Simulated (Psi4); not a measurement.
# C3H3N (acrylonitrile): revPBE/6-311+G(d,p)

Aim: the vertical ionisation energy of C3H3N (acrylonitrile) at revPBE/6-311+G**, from 2 runs. 

The calculation is run with Psi4 1.11.

**What was measured.**

NIST CCCBDB quotes, for the gas: dipole moment 3.87 D.

The results are compared with them further down.

### Step 1. The structure to begin with

The species is C3H3N (7 atoms), meant as a singlet with charge 0. As SMILES, `C=CC#N`. The coordinates come from a PBE0-D4/def2-TZVP relaxation.

Bond lengths: C1–C2 1.329 Å, C2–C3 1.423 Å, C3–N4 1.152 Å, C1–H5 1.083 Å, C1–H6 1.083 Å, C2–H7 1.085 Å. Angles: C1–C2–C3 122.7°, C2–C3–N4 178.9°, C1–C2–H7 121.5°, C3–C2–H7 115.8°, C2–C1–H5 121.6°, C2–C1–H6 120.6°, H5–C1–H6 117.9°.

### Step 2. A single-point energy at revPBE/6-311+G(d,p)

File job.inp:

```
memory 2.2 GB

molecule m {
  C     -0.540840     0.829550    -0.350560
  C      0.371580     0.105220     0.289410
  C      0.413320    -1.315880     0.218830
  N      0.465120    -2.465750     0.175380
  H     -1.304630     0.366690    -0.963300
  H     -0.540500     1.909410    -0.272510
  H      1.135950     0.570750     0.902750
  symmetry c1
}

set globals {
  basis                6-311+G**
  puream               true
  e_convergence        1e-09
  d_convergence        1e-08
  scf_type             pk
  dft_radial_points    99
  dft_spherical_points 590
}

energy('revpbe')
print_variables()
```

Launch:

```console
psi4 -n 1 job.inp job.out
```

job.out, cut to the lines that bear on the results:

```text
[...]
  Running in c1 symmetry.
[...]
  Nuclear repulsion =   90.529370654291583
[...]
  Multiplicity = 1
[...]
  Nalpha       = 14
  Nbeta        = 14
[...]
    Number of basis functions: 106
[...]
   @RKS iter   1:  -170.43900211419600   -3.44710e-01   8.24026e-03 ADIIS/DIIS
[...]
   @RKS iter  13:  -170.83415341727923   -8.52651e-13   1.46998e-09 DIIS
[...]
    Orbital Energies [Eh]
    ---------------------
    Doubly Occupied:
       1A    -13.995983     2A     -9.951561     3A     -9.934356
       4A     -9.933786     5A     -0.841271     6A     -0.754065
       7A     -0.603828     8A     -0.493050     9A     -0.437907
      10A     -0.374240    11A     -0.350074    12A     -0.317949
      13A     -0.307710    14A     -0.268563
[...]
  @RKS Final Energy:  -170.83415341727923
   => Energetics <=
    Nuclear Repulsion Energy =             90.5293706542915828
    One-Electron Energy =                -408.1118749981847031
    Two-Electron Energy =                 170.9438084992713982
    DFT Exchange-Correlation Energy =     -24.1954575726575136
    Empirical Dispersion Energy =           0.0000000000000000
    VV10 Nonlocal Energy =                  0.0000000000000000
    Total Energy =                       -170.8341534172792251
[...]
 Multipole Moments:
 ------------------------------------------------------------------------------------
     Multipole            Electronic (a.u.)      Nuclear  (a.u.)        Total (a.u.)
 ------------------------------------------------------------------------------------
 L = 1.  Multiply by 2.5417464519 to convert [e a0] to [Debye]
 Dipole X            :          0.9546021           -1.1285732           -0.1739711
 Dipole Y            :         -3.0679550            4.5956901            1.5277351
 Dipole Z            :          0.5033085           -0.5253293           -0.0220208
 Magnitude           :                                                    1.5377664
[...]
```

Wall time 17 s (1 thread of AMD EPYC 9R45 (Zen 5), shared host); peak memory 0.99 GiB.

### Step 3. The doublet cation

File job.json:

```json
{
 "schema_name": "qcschema_input",
 "schema_version": 1,
 "molecule": {
  "schema_name": "qcschema_molecule",
  "schema_version": 2,
  "symbols": ["C", "C", "C", "N", "H", "H", "H"],
  "geometry": [-1.02203948, 1.56762231, -0.66246239, 0.70218443, 0.19883698, 0.54690564, 0.7810616, -2.48665281, 0.41352877, 0.87894942, -4.65959219, 0.33142017, -2.46539339, 0.69294367, -1.82037318, -1.02139697, 3.60826196, -0.51496927, 2.14663439, 1.07856119, 1.70595026],
  "molecular_charge": 1,
  "molecular_multiplicity": 2,
  "fix_symmetry": "c1",
  "fix_com": true,
  "fix_orientation": true
 },
 "driver": "energy",
 "model": {
  "method": "revpbe",
  "basis": "6-311+G**"
 },
 "keywords": {
  "reference": "uks",
  "puream": true,
  "e_convergence": 1e-09,
  "d_convergence": 1e-08,
  "scf_type": "pk",
  "dft_radial_points": 99,
  "dft_spherical_points": 590,
  "maxiter": 100,
  "scf_properties": ["DIPOLE", "MULLIKEN_CHARGES", "QUADRUPOLE"]
 }
}
```

Launch:

```console
psi4 --qcschema job.json -n 1 --memory 2200MB
```

stdout, cut to the lines that bear on the results:

```text
[...]
  Running in c1 symmetry.
[...]
  Nuclear repulsion =   90.529370688285738
[...]
  Multiplicity = 2
[...]
  Nalpha       = 14
  Nbeta        = 13
[...]
    Number of basis functions: 106
[...]
   @UKS iter   1:  -170.24805857393221   -1.53766e-01   5.93784e-03 DIIS/ADIIS
[...]
   @UKS iter  14:  -170.44226831727622   -1.23066e-11   6.36401e-09 DIIS
[...]
   @S^2 Observed:                7.559950056E-01
[...]
  @UKS Final Energy:  -170.44226831727622
   => Energetics <=
    Nuclear Repulsion Energy =             90.5293706882857379
    One-Electron Energy =                -400.4697264994207444
    Two-Electron Energy =                 163.3909182820367789
    DFT Exchange-Correlation Energy =     -23.8928307881779709
    Empirical Dispersion Energy =           0.0000000000000000
    VV10 Nonlocal Energy =                  0.0000000000000000
    Total Energy =                       -170.4422683172762163
  UHF NO Occupations:
  HONO-2 :   12  A 1.9997225
  HONO-1 :   13  A 1.9977215
[...]
 Multipole Moments:
 ------------------------------------------------------------------------------------
     Multipole            Electronic (a.u.)      Nuclear  (a.u.)        Total (a.u.)
 ------------------------------------------------------------------------------------
 L = 1.  Multiply by 2.5417464519 to convert [e a0] to [Debye]
 Dipole X            :         -7.6250926            7.5797293           -0.0453633
 Dipole Y            :         32.2433090          -31.5585396            0.6847694
 Dipole Z            :         -3.4635101            3.4783811            0.0148710
 Magnitude           :                                                    0.6864314
 L = 2.  Multiply by 1.3450342976 to convert [e a0^2] to [Debye ang]
 Quadrupole XX       :        -43.0829104           30.0234295          -13.0594809
 Quadrupole XY       :         51.1710427          -52.1760751           -1.0050324
[...]
  Mulliken Charges: (a.u.)
   Center  Symbol    Alpha    Beta     Spin     Total
       1     C     3.30242  2.86130  0.44112 -0.16372
       2     C     2.93485  2.66635  0.26850  0.39880
       3     C     2.97942  2.97823  0.00119  0.04236
       4     N     3.70265  3.35357  0.34908 -0.05622
       5     H     0.36257  0.38486 -0.02229  0.25257
       6     H     0.35856  0.38291 -0.02435  0.25854
       7     H     0.35954  0.37279 -0.01325  0.26767
   Total alpha = 14.00000, Total beta = 13.00000, Total charge =  1.00000
[...]
```

The result, in JSON:

```text
{
 "driver": "energy",
 "model": {
  "method": "revpbe",
  "basis": "6-311+G**"
 },
 "success": true,
 "return_result": -170.44226831727622,
 "properties": {
  "calcinfo_nbasis": 106,
  "calcinfo_nmo": 106,
  "calcinfo_nalpha": 14,
  "calcinfo_nbeta": 13,
  "calcinfo_natom": 7,
  "nuclear_repulsion_energy": 90.52937068828574,
  "return_energy": -170.44226831727622,
  "scf_one_electron_energy": -400.46972649942074,
  "scf_two_electron_energy": 163.39091828203678,
  "scf_xc_energy": -23.89283078817797,
  "scf_dipole_moment": [-0.045363341879386176, 0.6847693755556143, 0.014871047631055845],
  "scf_total_energy": -170.44226831727622,
  "scf_iterations": 14
 }
}
```

Wall time 26 s (1 thread of AMD EPYC 9R45 (Zen 5), shared host); peak memory 0.98 GiB.

### Step 4. Summary of results

Level: revPBE/6-311+G**.

| quantity | value |
| --- | --- |
| singlet C3H3N: total energy | -170.83415 Eh |
| singlet C3H3N: dipole moment | 3.91 D |
| singlet C3H3N: HOMO energy | -7.31 eV |
| singlet C3H3N: LUMO energy | -2.64 eV |
| singlet C3H3N: HOMO–LUMO gap | 4.67 eV |
| doublet cation: total energy | -170.44227 Eh |
| doublet cation: HOMO energy (highest over α and β) | -15.23 eV |
| doublet cation: LUMO energy (lowest over α and β) | -14.03 eV |
| doublet cation: ⟨S²⟩ | 0.756 |
| vertical ionisation energy (to the doublet cation) | 10.664 eV |

**Reading.** The vertical ionisation energy comes to 10.66 eV (1029 kJ/mol). −ε(HOMO) before ionisation, 7.31 eV, is 3.36 eV below this ionisation energy. At revPBE/6-311+G**: The measured dipole moment is 3.87 D (NIST CCCBDB); the computed value is 0.04 D (1.0 %) too high. Mulliken charges (doublet cation) run from -0.16 on C1 to +0.40 on C2; in a basis this large or diffuse they mean little.
